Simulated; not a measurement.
# P₃+ (triplet): correlated methods under varied settings

What do other methods and options give for P₃+ (triplet) at this geometry, and how long do they take?

Program: an electronic-structure code, Gaussian basis. Level of theory: the settings change from run to run. These are calculated values, not measurements.

24 further runs of the same task are left out: 9 that didn't finish, 15 set aside as unsound or not needed. Runs told in other sessions of the task aren't counted.

### 1 The geometry

The geometry is a PBE0/def2-TZVP stationary point (not a proven minimum) of the parent state, kept for this charge and spin.

3 atoms, charge 1, spin multiplicity 3.

Atoms are counted from 1 here; the program's logs count them from 0.

Bond lengths: P1–P2 2.056 Å, P2–P3 2.056 Å. Angles: P1–P2–P3 107.7°.

Coordinates:

```xyz
3
charge 1, multiplicity 3
P     0.00000   -0.40431    1.65970
P     0.00000    0.80863    0.00000
P     0.00000   -0.40431   -1.65970
```

### 2 MP2 on ROHF/cc-pVDZ

File in.yaml:

```yaml
crystal:
  periodic: [false, false, false]
  atoms:
    - {symbol: P, position_ang: [0.000000, -0.404315, 1.659704]}
    - {symbol: P, position_ang: [0.000000, 0.808631, 0.000000]}
    - {symbol: P, position_ang: [0.000000, -0.404315, -1.659704]}
basis:
  gaussian: {orbitals: cc-pVDZ}
total_charge: 1
magnetization: {spin_polarized: false, initial_magnetization: 2}
correlation: {method: mp2, electrons: outside_noble_gas}
```

On the command line:

```console
> dft run in.yaml --threads 1 --pin off --events-out ev --progress --plain --max-ram 2393MiB
```

What it wrote:

```text
Functional definition: HF
  name "HF"
  cite "Fock, Z. Phys. 61, 126 (1930) doi:10.1007/BF01340294"
  parent pbe
  exchange = exact_x
  correlation = 0
579 factors; integrals over basis functions are off by at most 1.1e-3 eV
mean field evaluation 1: about -27804.0033 eV, gradient 1.1e1 eV
mean field evaluation 2: about -27804.4527 eV, gradient 1.1e1 eV
mean field evaluation 4: about -27805.1380 eV, gradient 2.3e0 eV
mean field evaluation 8: about -27805.2110 eV, gradient 3.4e-1 eV
mean field evaluation 16: about -27805.2150 eV, gradient 2.3e-3 eV
mean field evaluation 32: about -27805.9525 eV, gradient 1.0e-2 eV
mean field evaluation 64: about -27805.0584 eV, gradient 3.3e-1 eV
mean field evaluation 96: about -27805.3921 eV, gradient 1.2e0 eV
mean field evaluation 128: about -27805.2710 eV, gradient 1.3e0 eV
mean field evaluation 160: about -27805.9507 eV, gradient 1.9e-1 eV
mean field evaluation 192: about -27805.9029 eV, gradient 1.3e0 eV
mean field evaluation 224: about -27805.2150 eV, gradient 3.3e-3 eV
mean field -27805.95250811 eV, -1021.8499071213 hartree, gradient 2.9e-6 eV, S^2 2.000000; 18 other end points of the search recorded, 0 dependent functions left out
mean field evaluation 256: about -27806.6989 eV, gradient 1.8e-1 eV
unrestricted determinant -27806.70312323 eV, -1021.8774917182 hartree, S^2 2.6175
15 core orbitals not correlated: weight in the atoms' cores, before any rotation towards them, 1.000 or more for the frozen orbitals, at most 0.000 for the correlated occupied ones
reference -27805.95250811 eV, -1021.8499071213 hartree; 8, 6 occupied and 31, 33 virtual orbitals, 579 factors
second order -7.93784329 eV of doubles, -0.12177349 eV of singles
Total energy: -27814.01212488 eV, -1022.1460925749 hartree
```

It took 5.5 s on 1 thread of Arm Neoverse V1, shared host.

### 3 NEVPT2(4,3)/STO-3G

Edit in.yaml of step 2 so:

```diff
@@ -7,5 +7,5 @@
 basis:
-  gaussian: {orbitals: cc-pVDZ}
+  gaussian: {orbitals: STO-3G}
 total_charge: 1
 magnetization: {spin_polarized: false, initial_magnetization: 2}
-correlation: {method: mp2, electrons: outside_noble_gas}
+correlation: {method: sc_nevpt2, electrons: all, active_space: {window: {electrons: 4, orbitals: 3}}}
```

Same command.

What it wrote:

```text
Functional definition: HF
  name "HF"
  cite "Fock, Z. Phys. 61, 126 (1930) doi:10.1007/BF01340294"
  parent pbe
  exchange = exact_x
  correlation = 0
285 factors; integrals over basis functions are off by at most 1.3e-5 eV
mean field evaluation 1: about -27494.2637 eV, gradient 7.7e0 eV
mean field evaluation 2: about -27494.2871 eV, gradient 7.7e0 eV
mean field evaluation 4: about -27494.6798 eV, gradient 1.1e0 eV
mean field evaluation 8: about -27494.7161 eV, gradient 1.2e-2 eV
mean field evaluation 16: about -27494.7160 eV, gradient 1.6e-5 eV
mean field evaluation 32: about -27494.7160 eV, gradient 1.8e-6 eV
mean field evaluation 64: about -27496.1455 eV, gradient 4.9e-1 eV
mean field evaluation 96: about -27494.1651 eV, gradient 1.0e0 eV
mean field evaluation 128: about -27496.1475 eV, gradient 5.4e-6 eV
mean field evaluation 160: about -27496.1478 eV, gradient 1.4e-2 eV
mean field evaluation 192: about -27495.0568 eV, gradient 8.3e-6 eV
mean field -27496.33299025 eV, -1010.4715997078 hartree, gradient 5.7e-6 eV, S^2 2.000000; 18 other end points of the search recorded, 0 dependent functions left out
reference -27496.14754813 eV, -1010.4647848357 hartree; 23, 21 occupied and 4, 6 virtual orbitals, 285 factors
state -27496.33299025 eV, -1010.4715997078 hartree
state -27496.33299025 eV, -1010.4715997078 hartree; corrected -27499.56264534 eV, -1010.5902873432 hartree
state -27496.14780469 eV, -1010.4647942641 hartree
state -27496.14780469 eV, -1010.4647942641 hartree; corrected -27499.25939220 eV, -1010.5791429958 hartree
state -27496.33299025 eV, -1010.4715997078 hartree; corrected -27499.56264534 eV, -1010.5902873432 hartree
the orbitals are reached from a further start. From the first start the search ends at -27496.14780469 eV, -1010.4647942641 hartree
WARN: 1 active orbitals are nearly empty or full. The corrections depend on them more than the energy does, and are more stable in an active space without them
Total energy: -27499.56264534 eV, -1010.5902873432 hartree
```

Wall time 5.5 s (1 thread of Arm Neoverse V1, shared host).

From the report: 4 determinants; active occupations 2.00, 1.00, 1.00. The report marks this result as in doubt.

### 4 CASCI(2,5)/6-31G

File in.yaml:

```yaml
crystal:
  periodic: [false, false, false]
  atoms:
    - {symbol: P, position_ang: [0.000000, -0.404315, 1.659704]}
    - {symbol: P, position_ang: [0.000000, 0.808631, 0.000000]}
    - {symbol: P, position_ang: [0.000000, -0.404315, -1.659704]}
basis:
  gaussian: {orbitals: 6-31G}
total_charge: 1
magnetization: {spin_polarized: false, initial_magnetization: 2}
correlation: {active_space: {window: {electrons: 2, orbitals: 5}, fixed_orbitals: true}}
accuracy: high
```

Launched as before.

What it wrote:

```text
Functional definition: HF
  name "HF"
  cite "Fock, Z. Phys. 61, 126 (1930) doi:10.1007/BF01340294"
  parent pbe
  exchange = exact_x
  correlation = 0
800 factors; integrals over basis functions are off by at most 3.2e-9 eV
mean field evaluation 1: about -27800.0151 eV, gradient 8.4e0 eV
mean field evaluation 2: about -27800.0265 eV, gradient 8.4e0 eV
mean field evaluation 4: about -27800.4639 eV, gradient 1.5e0 eV
mean field evaluation 8: about -27800.5159 eV, gradient 4.5e-2 eV
mean field evaluation 16: about -27800.5160 eV, gradient 2.2e-4 eV
mean field evaluation 32: about -27800.5159 eV, gradient 8.0e-2 eV
mean field evaluation 64: about -27799.5302 eV, gradient 4.8e-6 eV
mean field evaluation 96: about -27801.3556 eV, gradient 1.7e-5 eV
mean field evaluation 128: about -27800.6562 eV, gradient 9.3e-1 eV
mean field evaluation 160: about -27801.3555 eV, gradient 4.0e-2 eV
mean field evaluation 192: about -27800.8690 eV, gradient 4.0e0 eV
mean field evaluation 224: about -27801.3520 eV, gradient 4.4e-2 eV
mean field -27801.44101474 eV, -1021.6841127983 hartree, gradient 2.6e-8 eV, S^2 2.000000; 22 other end points of the search recorded, 0 dependent functions left out
reference -27801.44101474 eV, -1021.6841127983 hartree; 23, 21 occupied and 16, 18 virtual orbitals, 800 factors
state -27801.44411821 eV, -1021.6842268484 hartree
Total energy: -27801.44411821 eV, -1021.6842268484 hartree
```

Run time: 4.8 s. Hardware: 1 thread of Arm Neoverse V1, shared host.

From the report: 12 determinants; active occupations 1.00, 1.00, 0.00, 0.00, 0.00.

### 5 MRCISD+Q(6,4)/6-31G

Edit in.yaml of step 4 so:

```diff
@@ -10,3 +10,3 @@
 magnetization: {spin_polarized: false, initial_magnetization: 2}
-correlation: {active_space: {window: {electrons: 2, orbitals: 5}, fixed_orbitals: true}}
+correlation: {method: fic_mrcisd_q, electrons: outside_noble_gas, active_space: {window: {electrons: 6, orbitals: 4}, states: [{multiplicity: 3, weights: [1, 1, 1, 1]}]}}
 accuracy: high
```

Same command.

What it wrote:

```text
Functional definition: HF
  name "HF"
  cite "Fock, Z. Phys. 61, 126 (1930) doi:10.1007/BF01340294"
  parent pbe
  exchange = exact_x
  correlation = 0
800 factors; integrals over basis functions are off by at most 3.2e-9 eV
mean field evaluation 1: about -27800.0151 eV, gradient 8.4e0 eV
mean field evaluation 2: about -27800.0265 eV, gradient 8.4e0 eV
mean field evaluation 4: about -27800.4639 eV, gradient 1.5e0 eV
mean field evaluation 8: about -27800.5159 eV, gradient 4.5e-2 eV
mean field evaluation 16: about -27800.5160 eV, gradient 2.2e-4 eV
mean field evaluation 32: about -27800.5159 eV, gradient 8.0e-2 eV
mean field evaluation 64: about -27799.5302 eV, gradient 4.8e-6 eV
mean field evaluation 96: about -27801.3556 eV, gradient 1.7e-5 eV
mean field evaluation 128: about -27800.6562 eV, gradient 9.3e-1 eV
mean field evaluation 160: about -27801.3555 eV, gradient 4.0e-2 eV
mean field evaluation 192: about -27800.8690 eV, gradient 4.0e0 eV
mean field evaluation 224: about -27801.3520 eV, gradient 4.4e-2 eV
mean field evaluation 256: about -27801.3394 eV, gradient 8.6e-2 eV
mean field -27801.44101474 eV, -1021.6841127983 hartree, gradient 2.6e-8 eV, S^2 2.000000; 22 other end points of the search recorded, 0 dependent functions left out
reference -27801.35200887 eV, -1021.6808418927 hartree; 23, 21 occupied and 16, 18 virtual orbitals, 800 factors
state -27800.99788675 eV, -1021.6678281450 hartree
state -27798.53567830 eV, -1021.5773436531 hartree
state -27798.00335259 eV, -1021.5577810442 hartree
state -27797.84304961 eV, -1021.5518900184 hartree
contracted CI cycle   1: correlation 0.00000000 eV, 0.0000000000 hartree, residual 1.33e1 eV
contracted CI cycle   2: correlation -4.32966962 eV, -0.1591124237 hartree, residual 3.22e0 eV
contracted CI cycle   3: correlation -4.70772940 eV, -0.1730058645 hartree, residual 1.17e0 eV
contracted CI cycle   4: correlation -4.76688896 eV, -0.1751799381 hartree, residual 6.16e-1 eV
contracted CI cycle   5: correlation -4.78328494 eV, -0.1757824792 hartree, residual 3.04e-1 eV
contracted CI cycle   6: correlation -4.78697802 eV, -0.1759181975 hartree, residual 1.31e-1 eV
contracted CI cycle   7: correlation -4.78781243 eV, -0.1759488615 hartree, residual 6.82e-2 eV
contracted CI cycle   8: correlation -4.78803442 eV, -0.1759570197 hartree, residual 3.34e-2 eV
contracted CI cycle   9: correlation -4.78808585 eV, -0.1759589097 hartree, residual 1.71e-2 eV
contracted CI cycle  10: correlation -4.78809982 eV, -0.1759594228 hartree, residual 9.44e-3 eV
contracted CI cycle  11: correlation -4.78810391 eV, -0.1759595730 hartree, residual 5.10e-3 eV
contracted CI cycle  12: correlation -4.78810494 eV, -0.1759596112 hartree, residual 2.35e-3 eV
contracted CI cycle  13: correlation -4.78810514 eV, -0.1759596186 hartree, residual 9.35e-4 eV
contracted CI cycle  14: correlation -4.78810518 eV, -0.1759596197 hartree, residual 3.80e-4 eV
contracted CI cycle  15: correlation -4.78810518 eV, -0.1759596200 hartree, residual 1.76e-4 eV
contracted CI cycle  16: correlation -4.78810518 eV, -0.1759596200 hartree, residual 7.86e-5 eV
contracted CI cycle  17: correlation -4.78810518 eV, -0.1759596200 hartree, residual 3.19e-5 eV
contracted CI cycle  18: correlation -4.78810518 eV, -0.1759596200 hartree, residual 1.22e-5 eV
contracted CI cycle  19: correlation -4.78810518 eV, -0.1759596200 hartree, residual 4.83e-6 eV
contracted CI cycle  20: correlation -4.78810518 eV, -0.1759596200 hartree, residual 1.90e-6 eV
contracted CI cycle  21: correlation -4.78810518 eV, -0.1759596200 hartree, residual 7.35e-7 eV
contracted CI cycle  22: correlation -4.78810518 eV, -0.1759596200 hartree, residual 2.98e-7 eV
state -27800.99788675 eV, -1021.6678281450 hartree; corrected -27806.75605488 eV, -1021.8794369206 hartree
contracted CI cycle   1: correlation 0.00000000 eV, 0.0000000000 hartree, residual 1.27e1 eV
contracted CI cycle   2: correlation -4.04804717 eV, -0.1487629897 hartree, residual 2.98e0 eV
contracted CI cycle   3: correlation -4.38135103 eV, -0.1610116804 hartree, residual 1.15e0 eV
contracted CI cycle   4: correlation -4.44114115 eV, -0.1632089268 hartree, residual 5.77e-1 eV
contracted CI cycle   5: correlation -4.45587890 eV, -0.1637505292 hartree, residual 2.63e-1 eV
contracted CI cycle   6: correlation -4.45875997 eV, -0.1638564066 hartree, residual 1.22e-1 eV
contracted CI cycle   7: correlation -4.45952072 eV, -0.1638843637 hartree, residual 7.21e-2 eV
contracted CI cycle   8: correlation -4.45983092 eV, -0.1638957632 hartree, residual 4.85e-2 eV
contracted CI cycle   9: correlation -4.45996881 eV, -0.1639008306 hartree, residual 3.24e-2 eV
contracted CI cycle  10: correlation -4.46002359 eV, -0.1639028438 hartree, residual 2.02e-2 eV
contracted CI cycle  11: correlation -4.46004498 eV, -0.1639036300 hartree, residual 1.13e-2 eV
contracted CI cycle  12: correlation -4.46005180 eV, -0.1639038804 hartree, residual 6.21e-3 eV
contracted CI cycle  13: correlation -4.46005370 eV, -0.1639039504 hartree, residual 3.35e-3 eV
contracted CI cycle  14: correlation -4.46005425 eV, -0.1639039704 hartree, residual 1.87e-3 eV
contracted CI cycle  15: correlation -4.46005442 eV, -0.1639039769 hartree, residual 1.03e-3 eV
contracted CI cycle  16: correlation -4.46005447 eV, -0.1639039785 hartree, residual 5.32e-4 eV
contracted CI cycle  17: correlation -4.46005448 eV, -0.1639039790 hartree, residual 2.90e-4 eV
contracted CI cycle  18: correlation -4.46005448 eV, -0.1639039792 hartree, residual 1.56e-4 eV
contracted CI cycle  19: correlation -4.46005449 eV, -0.1639039792 hartree, residual 8.18e-5 eV
contracted CI cycle  20: correlation -4.46005449 eV, -0.1639039792 hartree, residual 4.21e-5 eV
contracted CI cycle  21: correlation -4.46005449 eV, -0.1639039792 hartree, residual 1.76e-5 eV
contracted CI cycle  22: correlation -4.46005449 eV, -0.1639039792 hartree, residual 7.27e-6 eV
contracted CI cycle  23: correlation -4.46005449 eV, -0.1639039792 hartree, residual 3.91e-6 eV
contracted CI cycle  24: correlation -4.46005449 eV, -0.1639039792 hartree, residual 2.20e-6 eV
contracted CI cycle  25: correlation -4.46005449 eV, -0.1639039792 hartree, residual 1.18e-6 eV
contracted CI cycle  26: correlation -4.46005449 eV, -0.1639039792 hartree, residual 6.50e-7 eV
state -27798.53567830 eV, -1021.5773436531 hartree; corrected -27803.85597926 eV, -1021.7728611072 hartree
contracted CI cycle   1: correlation 0.00000000 eV, 0.0000000000 hartree, residual 1.29e1 eV
contracted CI cycle   2: correlation -4.09751361 eV, -0.1505808479 hartree, residual 3.71e0 eV
contracted CI cycle   3: correlation -4.60177777 eV, -0.1691122138 hartree, residual 1.37e0 eV
contracted CI cycle   4: correlation -4.68650646 eV, -0.1722259356 hartree, residual 7.10e-1 eV
contracted CI cycle   5: correlation -4.71434695 eV, -0.1732490548 hartree, residual 3.90e-1 eV
contracted CI cycle   6: correlation -4.72055031 eV, -0.1734770243 hartree, residual 1.78e-1 eV
contracted CI cycle   7: correlation -4.72195996 eV, -0.1735288278 hartree, residual 9.02e-2 eV
contracted CI cycle   8: correlation -4.72248419 eV, -0.1735480930 hartree, residual 5.92e-2 eV
contracted CI cycle   9: correlation -4.72272489 eV, -0.1735569385 hartree, residual 4.03e-2 eV
contracted CI cycle  10: correlation -4.72282832 eV, -0.1735607394 hartree, residual 2.78e-2 eV
contracted CI cycle  11: correlation -4.72287438 eV, -0.1735624320 hartree, residual 1.83e-2 eV
contracted CI cycle  12: correlation -4.72289385 eV, -0.1735631476 hartree, residual 1.21e-2 eV
contracted CI cycle  13: correlation -4.72290306 eV, -0.1735634861 hartree, residual 9.01e-3 eV
contracted CI cycle  14: correlation -4.72290850 eV, -0.1735636861 hartree, residual 7.31e-3 eV
contracted CI cycle  15: correlation -4.72291140 eV, -0.1735637927 hartree, residual 4.53e-3 eV
contracted CI cycle  16: correlation -4.72291234 eV, -0.1735638270 hartree, residual 2.34e-3 eV
contracted CI cycle  17: correlation -4.72291260 eV, -0.1735638367 hartree, residual 1.25e-3 eV
contracted CI cycle  18: correlation -4.72291267 eV, -0.1735638394 hartree, residual 6.07e-4 eV
contracted CI cycle  19: correlation -4.72291269 eV, -0.1735638400 hartree, residual 2.75e-4 eV
contracted CI cycle  20: correlation -4.72291269 eV, -0.1735638401 hartree, residual 1.32e-4 eV
contracted CI cycle  21: correlation -4.72291269 eV, -0.1735638401 hartree, residual 6.71e-5 eV
contracted CI cycle  22: correlation -4.72291269 eV, -0.1735638401 hartree, residual 3.48e-5 eV
contracted CI cycle  23: correlation -4.72291269 eV, -0.1735638401 hartree, residual 1.92e-5 eV
contracted CI cycle  24: correlation -4.72291269 eV, -0.1735638401 hartree, residual 1.03e-5 eV
contracted CI cycle  25: correlation -4.72291269 eV, -0.1735638401 hartree, residual 4.95e-6 eV
contracted CI cycle  26: correlation -4.72291269 eV, -0.1735638401 hartree, residual 2.30e-6 eV
contracted CI cycle  27: correlation -4.72291269 eV, -0.1735638401 hartree, residual 1.16e-6 eV
contracted CI cycle  28: correlation -4.72291269 eV, -0.1735638401 hartree, residual 6.74e-7 eV
contracted CI cycle  29: correlation -4.72291269 eV, -0.1735638401 hartree, residual 3.90e-7 eV
state -27798.00335259 eV, -1021.5577810442 hartree; corrected -27804.04882011 eV, -1021.7799478778 hartree
contracted CI cycle   1: correlation 0.00000000 eV, 0.0000000000 hartree, residual 1.22e1 eV
contracted CI cycle   2: correlation -3.96659536 eV, -0.1457696907 hartree, residual 2.86e0 eV
contracted CI cycle   3: correlation -4.25472287 eV, -0.1563581815 hartree, residual 9.07e-1 eV
contracted CI cycle   4: correlation -4.29368017 eV, -0.1577898358 hartree, residual 4.66e-1 eV
contracted CI cycle   5: correlation -4.30477502 eV, -0.1581975640 hartree, residual 2.47e-1 eV
contracted CI cycle   6: correlation -4.30797621 eV, -0.1583152056 hartree, residual 1.50e-1 eV
contracted CI cycle   7: correlation -4.30959862 eV, -0.1583748280 hartree, residual 1.32e-1 eV
contracted CI cycle   8: correlation -4.31082499 eV, -0.1584198965 hartree, residual 1.19e-1 eV
contracted CI cycle   9: correlation -4.31204394 eV, -0.1584646919 hartree, residual 1.22e-1 eV
contracted CI cycle  10: correlation -4.31324101 eV, -0.1585086834 hartree, residual 1.24e-1 eV
contracted CI cycle  11: correlation -4.31429115 eV, -0.1585472755 hartree, residual 1.07e-1 eV
contracted CI cycle  12: correlation -4.31500200 eV, -0.1585733988 hartree, residual 7.68e-2 eV
contracted CI cycle  13: correlation -4.31532381 eV, -0.1585852250 hartree, residual 4.85e-2 eV
contracted CI cycle  14: correlation -4.31545441 eV, -0.1585900245 hartree, residual 3.22e-2 eV
contracted CI cycle  15: correlation -4.31551287 eV, -0.1585921730 hartree, residual 2.22e-2 eV
contracted CI cycle  16: correlation -4.31554214 eV, -0.1585932483 hartree, residual 1.50e-2 eV
contracted CI cycle  17: correlation -4.31555595 eV, -0.1585937561 hartree, residual 9.84e-3 eV
contracted CI cycle  18: correlation -4.31556072 eV, -0.1585939313 hartree, residual 6.13e-3 eV
contracted CI cycle  19: correlation -4.31556255 eV, -0.1585939984 hartree, residual 3.51e-3 eV
contracted CI cycle  20: correlation -4.31556310 eV, -0.1585940186 hartree, residual 1.74e-3 eV
contracted CI cycle  21: correlation -4.31556323 eV, -0.1585940234 hartree, residual 9.26e-4 eV
contracted CI cycle  22: correlation -4.31556326 eV, -0.1585940247 hartree, residual 5.49e-4 eV
contracted CI cycle  23: correlation -4.31556328 eV, -0.1585940252 hartree, residual 3.28e-4 eV
contracted CI cycle  24: correlation -4.31556328 eV, -0.1585940254 hartree, residual 1.97e-4 eV
contracted CI cycle  25: correlation -4.31556328 eV, -0.1585940255 hartree, residual 1.45e-4 eV
contracted CI cycle  26: correlation -4.31556329 eV, -0.1585940256 hartree, residual 1.44e-4 eV
contracted CI cycle  27: correlation -4.31556329 eV, -0.1585940257 hartree, residual 1.58e-4 eV
contracted CI cycle  28: correlation -4.31556329 eV, -0.1585940257 hartree, residual 1.50e-4 eV
contracted CI cycle  29: correlation -4.31556329 eV, -0.1585940258 hartree, residual 1.11e-4 eV
contracted CI cycle  30: correlation -4.31556329 eV, -0.1585940258 hartree, residual 6.70e-5 eV
contracted CI cycle  31: correlation -4.31556329 eV, -0.1585940258 hartree, residual 3.79e-5 eV
contracted CI cycle  32: correlation -4.31556329 eV, -0.1585940258 hartree, residual 2.12e-5 eV
contracted CI cycle  33: correlation -4.31556329 eV, -0.1585940258 hartree, residual 1.16e-5 eV
contracted CI cycle  34: correlation -4.31556329 eV, -0.1585940258 hartree, residual 5.78e-6 eV
contracted CI cycle  35: correlation -4.31556329 eV, -0.1585940258 hartree, residual 2.99e-6 eV
contracted CI cycle  36: correlation -4.31556329 eV, -0.1585940258 hartree, residual 1.64e-6 eV
contracted CI cycle  37: correlation -4.31556329 eV, -0.1585940258 hartree, residual 9.36e-7 eV
contracted CI cycle  38: correlation -4.31556329 eV, -0.1585940258 hartree, residual 5.84e-7 eV
contracted CI cycle  39: correlation -4.31556329 eV, -0.1585940258 hartree, residual 4.15e-7 eV
contracted CI cycle  40: correlation -4.31556329 eV, -0.1585940258 hartree, residual 3.29e-7 eV
contracted CI cycle  41: correlation -4.31556329 eV, -0.1585940258 hartree, residual 2.75e-7 eV
contracted CI cycle  42: correlation -4.31556329 eV, -0.1585940258 hartree, residual 2.13e-7 eV
contracted CI cycle  43: correlation -4.31556329 eV, -0.1585940258 hartree, residual 1.85e-7 eV
contracted CI cycle  44: correlation -4.31556329 eV, -0.1585940258 hartree, residual 1.88e-7 eV
contracted CI cycle  45: correlation -4.31556329 eV, -0.1585940258 hartree, residual 1.69e-7 eV
contracted CI cycle  46: correlation -4.31556329 eV, -0.1585940258 hartree, residual 1.32e-7 eV
contracted CI cycle  47: correlation -4.31556329 eV, -0.1585940258 hartree, residual 9.43e-8 eV
contracted CI cycle  48: correlation -4.31556329 eV, -0.1585940258 hartree, residual 5.46e-8 eV
contracted CI cycle  49: correlation -4.31556329 eV, -0.1585940258 hartree, residual 3.18e-8 eV
state -27797.84304961 eV, -1021.5518900184 hartree; corrected -27803.27945796 eV, -1021.7516743404 hartree
Total energy: -27804.48507805 eV, -1021.7959800615 hartree
```

Run time: 16 s. Hardware: 1 thread of Arm Neoverse V1, shared host.

From the report: 8 determinants; active occupations (of the averaged states) 1.70, 1.54, 1.46, 1.30.

(Part 1 of 2 ends here.)
